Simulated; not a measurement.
LaAlO$_{3}$ (R-3c): measured values beside static-lattice DFT from the program (plane waves, PAW), each functional on its own relaxed cell.

Basis and source of the measured values:
- a, c: 0 K or low temperature; 4 K; as given in arXiv:2109.13345
- ε∞: temperature not stated; as given in Jiangang He, Cesare Franchini, Journal of Physics Condensed Matter (2017), arXiv:1706.08159
- ΔH_f: room temperature; 298 K; phase assumed; as given in Amanda Wang, Ryan Kingsbury, Matthew McDermott et al., Scientific Reports (2021), doi:10.1038/s41598-021-94550-5

| quantity | measured | PBE |
|---|---|---|
| a (Å) | 5.360 | 5.413 |
| c (Å) | 13.086 | 13.193 |
| ε∞ | 4.00 | 4.72 |
| ΔH_f (eV/atom) | -3.72 | -3.26 |

Where the basis is not the static lattice, differences also hold thermal and zero-point effects, which the calculations leave out.

The cell was relaxed under the symmetry of its start. Spin–orbit coupling is left out wherever it is not named.

Potentials: the later of the program's two PAW sets.

The program is a plane-wave DFT code.

Formation energies count from the lowest solids of the elements computed at the same level, not from gases.
